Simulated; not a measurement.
# H3O+ (singlet): inputs that go wrong at distance O1–H4 = 1.095 Å

2 inputs are run for H3O+ (singlet) as typed; the log has to tell whether the result can be used and what must change.

Method: the settings change from run to run; program: unnamed code, Gaussian basis.

22 further runs of the same task are left out: 2 for a known fault of the program, 11 that didn't finish, 9 set aside as unsound or not needed.

### Step 1. The geometry

The geometry derives from a PBE0/def2-TZVP stationary point (not a proven minimum). One bond is set to the value named and the two fragments are kept rigid.

4 atoms, charge 1, spin multiplicity 1.

Atoms are counted from 1 here; the program's logs count them from 0.

Bond lengths: O1–H2 0.978 Å, O1–H3 0.978 Å, O1–H4 1.095 Å. Angles: H2–O1–H3 113.0°, H2–O1–H4 113.0°, H3–O1–H4 113.0°.

### Step 2. Input 1

in.yaml reads:

```yaml
crystal:
  periodic: [false, false, false]
  atoms:
    - {symbol: O, position_ang: [0.003068, 0.005095, -0.043593]}
    - {symbol: H, position_ang: [0.943942, 0.019369, 0.223635]}
    - {symbol: H, position_ang: [-0.480634, 0.814621, 0.216330]}
    - {symbol: H, position_ang: [-0.512008, -0.914872, 0.252011]}
basis:
  gaussian: {orbitals: def2-SVPD}
total_charge: 1
magnetization: {spin_polarized: false, initial_magnetization: 1}
hamiltonian: {pseudopotentials: {relativity: scalar}}
correlation: {method: ccsd, electrons: valence}
scf: {omitted_lower_state_checks: [cluster_reference]}
```

Run with:

```
dft run in.yaml --threads 1 --pin off --events-out ev --progress --plain --max-ram 2393MiB
```

What it wrote:

```text
Error: a molecule whose nuclei and cores have a total charge of 11 cannot have a net charge of 1 together with 1 unpaired electrons
```

Wall time 0.03 s (1 thread of Arm Neoverse V1, shared host).

**Diagnosis.** The run was refused. The number of unpaired electrons doesn't fit the electron count. Fix: make charge and initial_magnetization agree.

### Step 3. Input 2

in.yaml reads:

```yaml
crystal:
  periodic: [false, false, false]
  atoms:
    - {symbol: O, position_ang: [0.001624, 0.002696, -0.023069]}
    - {symbol: H, position_ang: [0.499534, 0.010250, 0.118348]}
    - {symbol: H, position_ang: [-0.254352, 0.431097, 0.114482]}
    - {symbol: H, position_ang: [-0.270955, -0.484150, 0.133364]}
basis:
  gaussian: {orbitals: def2-SVP}
total_charge: 1
magnetization: {spin_polarized: false}
correlation: {method: ccsdt, electrons: valence}
```

Same command.

What it wrote:

```text
Functional definition: HF
  name "HF"
  cite "Fock, Z. Phys. 61, 126 (1930) doi:10.1007/BF01340294"
  parent pbe
  exchange = exact_x
  correlation = 0
454 factors; integrals over basis functions are off by at most 1.5e-7 eV
mean field evaluation 1: about -2019.9421 eV, gradient 7.1e1 eV
mean field evaluation 2: about -2019.9356 eV, gradient 7.1e1 eV
mean field evaluation 4: about -2025.4343 eV, gradient 1.5e0 eV
mean field evaluation 8: about -2025.4385 eV, gradient 5.4e-5 eV
mean field evaluation 16: about -2025.4385 eV, gradient 1.5e-1 eV
mean field -2025.43854171 eV, -74.4334935161 hartree, gradient 1.1e-6 eV, S^2 0.000000; 0 other end points of the search recorded, 0 dependent functions left out
1 core orbitals not correlated: weight in the atoms' cores, before any rotation towards them, 1.000 or more for the frozen orbitals, at most 0.000 for the correlated occupied ones
reference -2025.43854171 eV, -74.4334935161 hartree; 4, 4 occupied and 24, 24 virtual orbitals, 454 factors
second order -4.36118486 eV of doubles, -0.00000000 eV of singles
cycle   1  -4.59649448 eV  change   -2.4e-1 eV  update   2.2e-2
cycle   2  -4.68040238 eV  change   -8.4e-2 eV  update   5.5e-3
cycle   3  -4.69177216 eV  change   -1.1e-2 eV  update   1.4e-3
cycle   4  -4.69063497 eV  change    1.1e-3 eV  update   2.0e-4
cycle   5  -4.69059092 eV  change    4.4e-5 eV  update   4.6e-5
cycle   6  -4.69060222 eV  change   -1.1e-5 eV  update   1.0e-5
cycle   7  -4.69059845 eV  change    3.8e-6 eV  update   2.8e-6
cycle   8  -4.69059935 eV  change   -9.0e-7 eV  update   6.9e-7
cycle   9  -4.69059977 eV  change   -4.2e-7 eV  update   1.5e-7
Total energy: -2030.12914147 eV, -74.6058698782 hartree
```

It took 0.51 s on 1 thread of Arm Neoverse V1, shared host.

**Diagnosis.** The run converged, which proves nothing about the input. The coordinates are scaled by the bohr-ångström factor. The shortest distance is 0.52 Å, against 0.98 Å in the geometry of step 1. Its energy belongs to another geometry. Cure: restore the coordinates in ångström.

### Step 4. How the runs ended

| input | level | ended | cause | time |
| --- | --- | --- | --- | --- |
| 1 | CCSD on ROHF/def2-SVPD | refused | the number of unpaired electrons doesn't fit the electron count | 0.03 s |
| 2 | CCSDT on RHF/def2-SVP | converged | the coordinates are scaled by the bohr-ångström factor | 0.51 s |

1 refused, 1 converged. The input that converges on a wrong geometry or spin is the dangerous one: no error points at it, so geometry and ⟨S²⟩ have to be checked.
